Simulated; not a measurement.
# BP+ (quartet): inputs that go wrong at distance B1–P2 = 1.513 Å

3 inputs are run for BP+ (quartet) as typed; the log has to tell whether the result can be used and what must change.

The runs use an electronic-structure code, Gaussian basis; the settings change from run to run.

15 further runs of the same task are left out: 9 that didn't finish, 6 set aside as unsound or not needed. Runs told in other sessions of the task aren't counted.

## Step 1: The system

The geometry derives from a PBE0/def2-TZVP stationary point (not a proven minimum). One bond is set to the value named and the two fragments are kept rigid.

2 atoms, charge 1, spin multiplicity 4.

Atoms are counted from 1 here; the program's logs count them from 0.

Bond lengths: B1–P2 1.513 Å.

## Step 2: Try 1

Input file in.yaml:

```yaml
crystal:
  periodic: [false, false, false]
  atoms:
    - {symbol: B, position_ang: [0.000000, 0.000000, 0.000000]}
    - {symbol: P, position_ang: [0.000000, 0.000000, 1.513000]}
basis:
  gaussian: {orbitals: cc-pVDZ}
total_charge: 1
magnetization: {spin_polarized: false, initial_magnetization: 3}
correlation: {active_space: {ras: {orbitals: [2, 3, 21], electrons: 27, max_holes: 2, max_particles: 2}, fixed_orbitals: true}}
```

The run is started by

```
$ dft run in.yaml --threads 1 --pin off --events-out ev --progress --plain --max-ram 2393MiB
```

Log:

```text
Functional definition: HF
  name "HF"
  cite "Fock, Z. Phys. 61, 126 (1930) doi:10.1007/BF01340294"
  parent pbe
  exchange = exact_x
  correlation = 0
325 factors; integrals over basis functions are off by at most 1.3e-3 eV
mean field evaluation 1: about -9928.8488 eV, gradient 7.3e0 eV
mean field evaluation 2: about -9929.2216 eV, gradient 7.6e0 eV
mean field evaluation 4: about -9930.2172 eV, gradient 1.7e0 eV
mean field evaluation 8: about -9930.2557 eV, gradient 2.7e-1 eV
mean field evaluation 16: about -9930.2565 eV, gradient 2.9e-6 eV
mean field -9930.25649029 eV, -364.9301950485 hartree, gradient 2.9e-6 eV, S^2 3.750000; 0 other end points of the search recorded, 0 dependent functions left out
reference -9930.25649029 eV, -364.9301950485 hartree; 11, 8 occupied and 21, 24 virtual orbitals, 325 factors
Error: 27 electrons in 26 orbitals form no window around the highest filled level of the reference
```

It took 0.21 s on 1 thread of Intel Xeon at 2.80GHz, shared host.

**Diagnosis.** The run stopped with an error. The electron count of the restricted space is wrong. Cure: count the correlated electrons again.

## Step 3: Try 2

Input file in.yaml:

```yaml
crystal:
  periodic: [false, false, false]
  atoms:
    - {symbol: B, position_ang: [0.000000, 0.000000, 0.000000]}
    - {symbol: P, position_ang: [0.000000, 0.000000, 1.513000]}
basis:
  gaussian: {orbitals: 6-31G}
total_charge: 1
magnetization: {spin_polarized: false, initial_magnetization: 3}
hamiltonian: {pseudopotentials: {relativity: none}}
correlation: {method: dmrg, electrons: outside_noble_gas}
```

Launched as before.

Log:

```text
Error: YAML parse error: error: line 11 column 23: unknown variant `dmrg`, expected one of mp2, rpa, ccsd, ccsd_t, bccd, bccd_t, ccsdt, ccsdt_q, ccsdt_q_b, ccsdtq, fci, sc_nevpt2, fic_nevpt4_sd, fic_mrcisd_q, fic_mrcisd_q_relaxed
  --> <input>:11:23
   |
 9 | magnetization: {spin_polarized: false, initial_magnetization: 3}
10 | hamiltonian: {pseudopotentials: {relativity: none}}
11 | correlation: {method: dmrg, electrons: outside_noble_gas}
   |                       ^ unknown variant `dmrg`, expected one of mp2, rpa, ccsd, ccsd_t, bccd, bccd_t, ccsdt, ccsdt_q, ccsdt_q_b, ccsdtq, fci, sc_nevpt2, fic_nevpt4_sd, fic_mrcisd_q, fic_mrcisd_q_relaxed
```

It took 0.03 s on 1 thread of Intel Xeon at 2.80GHz, shared host.

**Diagnosis.** The run was refused. The method's name isn't one that the program knows. Cure: name one from the list in the message.

## Step 4: Try 3

Input file in.yaml:

```yaml
crystal:
  periodic: [false, false, false]
  atoms:
    - {symbol: B, position_ang: [0.000000, 0.000000, 0.000000]}
    - {symbol: P, position_ang: [0.000000, 0.000000, 1.513000]}
basis:
  gaussian: {orbitals: def2-TZVPP}
total_charge: 1
magnetization: {spin_polarized: false, initial_magnetization: 3}
correlation: {method: ccsdtq, electrons: all, diis_vectors: 2}
scf: {lower_state_search: full}
```

The command is unchanged.

Log:

```text
Functional definition: HF
  name "HF"
  cite "Fock, Z. Phys. 61, 126 (1930) doi:10.1007/BF01340294"
  parent pbe
  exchange = exact_x
  correlation = 0
821 factors; integrals over basis functions are off by at most 2.1e-7 eV
mean field evaluation 1: about -9929.5902 eV, gradient 1.2e1 eV
mean field evaluation 2: about -9929.5976 eV, gradient 1.2e1 eV
mean field evaluation 4: about -9930.6989 eV, gradient 2.1e0 eV
mean field evaluation 8: about -9930.7576 eV, gradient 1.0e-1 eV
mean field evaluation 16: about -9930.7426 eV, gradient 7.3e-1 eV
mean field evaluation 32: about -9879.6958 eV, gradient 1.4e2 eV
mean field evaluation 64: about -9930.7578 eV, gradient 1.5e-5 eV
mean field evaluation 96: about -9891.0985 eV, gradient 1.4e2 eV
mean field evaluation 128: about -9928.5199 eV, gradient 2.9e-2 eV
mean field -9930.75775459 eV, -364.9486161717 hartree, gradient 6.0e-6 eV, S^2 3.750000; 6 other end points of the search recorded, 0 dependent functions left out
mean field evaluation 160: about -9930.8425 eV, gradient 1.4e-4 eV
determinant -9930.75775459 eV, -364.9486161717 hartree, with singles and doubles -9939.84550992 eV, -365.2825850204 hartree
determinant -9928.51991913 eV, -364.8663772354 hartree, with singles and doubles -9937.79664354 eV, -365.2072905697 hartree
reference -9930.75775459 eV, -364.9486161717 hartree; 11, 8 occupied and 62, 65 virtual orbitals, 821 factors
Error: with its amplitudes the run needs 92.84 GiB of memory by its plan, which may be too low or too high, and 2.33 GiB are given
refused for memory
```

Wall time 4.7 s (1 thread of Intel Xeon at 2.80GHz, shared host).

What is wrong: The run was refused for memory. The method is too large for the memory allowed. To mend it, freeze cores, shrink the basis or take a lower level.

## Step 5: How the runs ended

| try | level | ended | cause | time |
| --- | --- | --- | --- | --- |
| 1 | CISD/cc-pVDZ | stopped by an error | the electron count of the restricted space is wrong | 0.21 s |
| 2 | 'dmrg'/6-31G | refused | the method's name isn't one that the program knows | 0.03 s |
| 3 | CCSDTQ on ROHF/def2-TZVPP | out of memory | the method is too large for the memory allowed | 4.7 s |

1 stopped by an error, 1 refused, 1 out of memory.
